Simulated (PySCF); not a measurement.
# Cl₂: a look at the electrons, part 3 of 4

For Cl₂, the scripts below measure its response to a uniform field, localise its valence orbitals, pull one bond apart with RHF, UHF and CASSCF, compute its lowest excited states and analyse its density (charges, bond critical points, surface potential).

PySCF 2.14.0; Gaussian basis, gas phase. The steps go on from the part before.

## Step 8: Excited states (LC-wPBE/6-311+g**)

input.py reads:

```python
import numpy as np
from pyscf import gto, scf, dft, tdscf
from pyscf.scf import atom_ks, atom_hf
from scipy.linalg import block_diag

def solve(mol, dm0=None, hcore=None):
    mf = (dft.UKS if mol.spin else dft.RKS)(mol, xc='lc_wpbe')
    mf.grids.level = 3
    mf = mf.density_fit(auxbasis='def2-universal-jkfit')
    mf.conv_tol, mf.max_cycle = 1e-8, 80
    if hcore is not None:
        mf.get_hcore = lambda *args: hcore
    mf.kernel(dm0)
    if not mf.converged:
        mf = mf.newton().run(mf.mo_coeff, mf.mo_occ, max_cycle=30)
    assert mf.converged, 'SCF not converged'
    return mf

mol = gto.M(atom='''
Cl     1.00843     0.00000     0.00000
Cl    -1.00843     0.00000     0.00000
''', basis='6-311+g**', charge=0, spin=0, verbose=4)
mf = solve(mol)
td = mf.TDDFT()
td.nstates, td.singlet, td.conv_tol = 6, True, 1e-5
td.kernel()
td.analyze()
x, y = np.array([p[0] for p in td.xy]), np.array([p[1] + 0 * p[0] for p in td.xy])
f, mu = td.oscillator_strength(), td.transition_dipole()
nto = [td.get_nto(state=i + 1, verbose=4) for i in range(len(td.e))]
# spherically averaged free atoms, for the promolecule
atm = atom_ks.get_atm_nrks(mol, xc='lc_wpbe')
pro = block_diag(*[(atm[a[0]][2] * atm[a[0]][3]) @ atm[a[0]][2].T for a in mol._atom])
np.savez('result.npz', e=td.e, f=f, ok=td.converged, w=[n[0] for n in nto], nto=[n[1] for n in nto], x=x, y=y, c=mf.mo_coeff, occ=mf.mo_occ, eps=mf.mo_energy, pro=pro, mu=mu)
```

Run with:

```sh
$ OMP_NUM_THREADS=1 python input.py
```

Output:

```text
[ENV] PYSCF_TMPDIR <dir>
[ENV] PYSCF_MAX_MEMORY 1650
[INPUT] verbose = 4
[INPUT] num. atoms = 2
[INPUT] num. electrons = 34
[INPUT] charge = 0
[INPUT] spin (= nelec alpha-beta = 2S) = 0
[INPUT] symmetry False subgroup None
[INPUT] Mole.unit = angstrom
[INPUT] Symbol           X                Y                Z      unit          X                Y                Z       unit  Magmom
[INPUT]  1 Cl     1.008430000000   0.000000000000   0.000000000000 AA    1.905656515795   0.000000000000   0.000000000000 Bohr   0.0
[INPUT]  2 Cl    -1.008430000000   0.000000000000   0.000000000000 AA   -1.905656515795   0.000000000000   0.000000000000 Bohr   0.0

nuclear repulsion = 75.8268863262101
number of shells = 28
number of NR pGTOs = 104
number of NR cGTOs = 60
basis = 6-311+g**
ecp = {}

******** <class 'pyscf.df.df_jk.DFRKS'> ********
method = DFRKS
initial guess = minao
damping factor = 0
level_shift factor = 0
DIIS = <class 'pyscf.scf.diis.CDIIS'>
diis_start_cycle = 1
diis_space = 8
diis_damp = 0
SCF conv_tol = 1e-08
SCF conv_tol_grad = None
SCF max_cycles = 80
direct_scf = False
XC library pyscf.dft.libxc version 7.0.0
    S. Lehtola, C. Steigemann, M. J.T. Oliveira, and M. A.L. Marques.,  SoftwareX 7, 1–5 (2018)
XC functionals = lc_wpbe
    O. A. Vydrov and G. E. Scuseria.,  J. Chem. Phys. 125, 234109 (2006)
radial grids:
    Treutler-Ahlrichs [JCP 102, 346 (1995); DOI:10.1063/1.469408] (M4) radial grids

becke partition: Becke, JCP 88, 2547 (1988); DOI:10.1063/1.454033
pruning grids: <function nwchem_prune at 0x7e36f418b600>
grids dens level: 3
symmetrized grids: False
atomic radii adjust function: <function treutler_atomic_radii_adjust at 0x7e36f418bba0>
small_rho_cutoff = 0
Set gradient conv threshold to 0.0001
Initial guess from minao.
tot grids = 37760
******** <class 'pyscf.df.df.DF'> ********
auxbasis = auxmol.basis = def2-universal-jkfit
init E= -920.141899158511
  HOMO = -0.372334483092675  LUMO = -0.165181863755596  gap/eV = 5.63691
cycle= 1 E= -920.10482017766  delta_E= 0.0371  |g|= 0.298  |ddm|= 1.46
  HOMO = -0.45091572635358  LUMO = -0.0666638238786209  gap/eV = 10.45603
cycle= 2 E= -920.117532449357  delta_E= -0.0127  |g|= 0.13  |ddm|= 0.295
  HOMO = -0.429300432085205  LUMO = -0.0399328951835253  gap/eV = 10.59523
cycle= 3 E= -920.121081500478  delta_E= -0.00355  |g|= 0.015  |ddm|= 0.106
  HOMO = -0.432353359593874  LUMO = -0.0422241832786761  gap/eV = 10.61596
cycle= 4 E= -920.121157404902  delta_E= -7.59e-05  |g|= 0.00237  |ddm|= 0.0206
  HOMO = -0.431957474084965  LUMO = -0.0416951143248655  gap/eV = 10.61958
cycle= 5 E= -920.121160480836  delta_E= -3.08e-06  |g|= 0.000608  |ddm|= 0.00625
  HOMO = -0.432035430776429  LUMO = -0.0417686931769797  gap/eV = 10.61970
cycle= 6 E= -920.121160576875  delta_E= -9.6e-08  |g|= 6.44e-05  |ddm|= 0.000986
  HOMO = -0.432042106827347  LUMO = -0.0417836177581001  gap/eV = 10.61947
cycle= 7 E= -920.121160579559  delta_E= -2.68e-09  |g|= 7.17e-06  |ddm|= 0.00022
  HOMO = -0.432041064934566  LUMO = -0.0417823376239022  gap/eV = 10.61948
Extra cycle  E= -920.121160579584  delta_E= -2.52e-11  |g|= 2.69e-06  |ddm|= 1.7e-05
converged SCF energy = -920.121160579584

******** <class 'pyscf.tdscf.rks.TDDFT'> for <class 'pyscf.df.df_jk.DFRKS'> ********
nstates = 6 singlet
deg_eia_thresh = 1.000e-03
wfnsym = None
conv_tol = 1e-05
eigh lindep = 1e-12
eigh level_shift = 0
eigh max_cycle = 100

Excitation energies (eV)
[3.65562817 3.65562817 6.46993207 6.46993207 8.93936716 8.93936716]

** Singlet excitation energies and oscillator strengths **
Excited State   1:      3.65563 eV    339.16 nm  f=0.0000
      16 -> 18       -0.15310
      17 -> 18       -0.68661
Excited State   2:      3.65563 eV    339.16 nm  f=0.0000
      16 -> 18       -0.68661
      17 -> 18        0.15310
Excited State   3:      6.46993 eV    191.63 nm  f=0.0000
      14 -> 18       -0.70071
Excited State   4:      6.46993 eV    191.63 nm  f=0.0000
      15 -> 18        0.70071
Excited State   5:      8.93937 eV    138.69 nm  f=0.0000
      16 -> 19       -0.30003
      16 -> 23       -0.13638
      17 -> 19       -0.55998
      17 -> 23       -0.25455
Excited State   6:      8.93937 eV    138.69 nm  f=0.0000
      16 -> 19        0.55998
      16 -> 23        0.25455
      17 -> 19       -0.30003
      17 -> 23       -0.13638

** Transition electric dipole moments (AU) **
state          X           Y           Z        Dip. S.      Osc.
  1        -0.0000      0.0114      0.0080      0.0002      0.0000
  2         0.0000      0.0080     -0.0114      0.0002      0.0000
  3        -0.0000      0.0000      0.0000      0.0000      0.0000
  4         0.0000      0.0000      0.0000      0.0000      0.0000
  5        -0.0000      0.0000      0.0000      0.0000      0.0000
  6         0.0000     -0.0000      0.0000      0.0000      0.0000

** Transition velocity dipole moments (imaginary part, AU) **
state          X           Y           Z        Dip. S.      Osc.
  1        -0.0000      0.0170      0.0118      0.0004      0.0021
  2        -0.0000      0.0118     -0.0170      0.0004      0.0021
  3        -0.0000      0.0000     -0.0000      0.0000      0.0000
  4         0.0000      0.0000      0.0000      0.0000      0.0000
  5        -0.0000     -0.0000     -0.0000      0.0000      0.0000
  6         0.0000      0.0000     -0.0000      0.0000      0.0000

** Transition magnetic dipole moments (imaginary part, AU) **
state          X           Y           Z
  1         0.0000     -0.0000     -0.0000
  2         0.0000      0.0000     -0.0000
  3         0.0000      0.8387      0.2929
  4        -0.0000     -0.2929      0.8387
  5         0.0000      0.3553     -1.0174
  6        -0.0000      1.0174      0.3553
State 1: 3.65563 eV  NTO largest component 0.9977778017059757
    occ-NTO: 0.976030 (MO #17)
    vir-NTO: 0.992558 (MO #18)
State 2: 3.65563 eV  NTO largest component 0.9977778048670058
    occ-NTO: 0.976030 (MO #16)
    vir-NTO: 0.992558 (MO #18)
State 3: 6.46993 eV  NTO largest component 0.9955233001108618
    occ-NTO: 1.000000 (MO #14)
    vir-NTO: 0.991961 (MO #18)
State 4: 6.46993 eV  NTO largest component 0.9955233001156547
    occ-NTO: 1.000000 (MO #15)
    vir-NTO: 0.991961 (MO #18)
State 5: 8.93937 eV  NTO largest component 0.9755965804314526
    occ-NTO: 0.472264 (MO #16) + 0.881457 (MO #17)
    vir-NTO: 0.909585 (MO #19) + 0.413467 (MO #23)
State 6: 8.93937 eV  NTO largest component 0.9755965804099727
    occ-NTO: 0.881457 (MO #16) + -0.472264 (MO #17)
    vir-NTO: 0.909585 (MO #19) + 0.413467 (MO #23)
Spherically averaged atomic KS for {'Cl'}

******** <class 'pyscf.scf.atom_ks.AtomSphAverageRKS'> ********
method = AtomSphAverageRKS
initial guess = vsap
damping factor = 0
level_shift factor = 0
diis_start_cycle = 1
diis_space = 12
SCF conv_tol = 1e-09
SCF conv_tol_grad = None
SCF max_cycles = 50
direct_scf = True
direct_scf_tol = 1e-13
XC library pyscf.dft.libxc version 7.0.0
    S. Lehtola, C. Steigemann, M. J.T. Oliveira, and M. A.L. Marques.,  SoftwareX 7, 1–5 (2018)
XC functionals = lc_wpbe
    O. A. Vydrov and G. E. Scuseria.,  J. Chem. Phys. 125, 234109 (2006)
radial grids:
    Treutler-Ahlrichs [JCP 102, 346 (1995); DOI:10.1063/1.469408] (M4) radial grids

becke partition: Becke, JCP 88, 2547 (1988); DOI:10.1063/1.454033
pruning grids: <function nwchem_prune at 0x7e36f418b600>
grids dens level: 3
symmetrized grids: False
atomic radii adjust function: <function treutler_atomic_radii_adjust at 0x7e36f418bba0>
User specified grid scheme (100, 434)
small_rho_cutoff = 0
Set gradient conv threshold to 3.16228e-05
tot grids = 23744
init E= -384.046164725725
cycle= 1 E= -384.052020150171  delta_E= -0.00586  |g|=    0  |ddm|= 0.114
cycle= 2 E= -384.05225568332  delta_E= -0.000236  |g|=    0  |ddm|= 0.0543
cycle= 3 E= -384.052286744302  delta_E= -3.11e-05  |g|=    0  |ddm|= 0.0175
cycle= 4 E= -384.052299084189  delta_E= -1.23e-05  |g|=    0  |ddm|= 0.00901
cycle= 5 E= -384.052300438173  delta_E= -1.35e-06  |g|=    0  |ddm|= 0.00369
cycle= 6 E= -384.052300704148  delta_E= -2.66e-07  |g|=    0  |ddm|= 0.00171
cycle= 7 E= -384.05230075647  delta_E= -5.23e-08  |g|=    0  |ddm|= 0.000739
cycle= 8 E= -384.052300766766  delta_E= -1.03e-08  |g|=    0  |ddm|= 0.000333
cycle= 9 E= -384.052300768793  delta_E= -2.03e-09  |g|=    0  |ddm|= 0.000146
cycle= 10 E= -384.05230076927  delta_E= -4.78e-10  |g|=    0  |ddm|= 3.64e-05
Extra cycle  E= -384.052300769286  delta_E= -1.59e-11  |g|=    0  |ddm|= 1.29e-05
Atomic HF for atom  Cl  converged. SCF energy = -384.052300769286
```

It took 10 s on 1 thread of AMD EPYC 9R45 (Zen 5), shared host; peak memory 0.29 GiB.

## Step 9: Post-processing

Full linear response singlet states:

| state | energy (eV) | f | leading pair's weight |
| --- | --- | --- | --- |
| S1 | 3.66 | 0.000 | 1.00 |
| S2 | 3.66 | 0.000 | 1.00 |
| S3 | 6.47 | 0.000 | 1.00 |
| S4 | 6.47 | 0.000 | 1.00 |
| S5 | 8.94 | 0.000 | 0.98 |
| S6 | 8.94 | 0.000 | 0.98 |

[end of part 3 of 4]
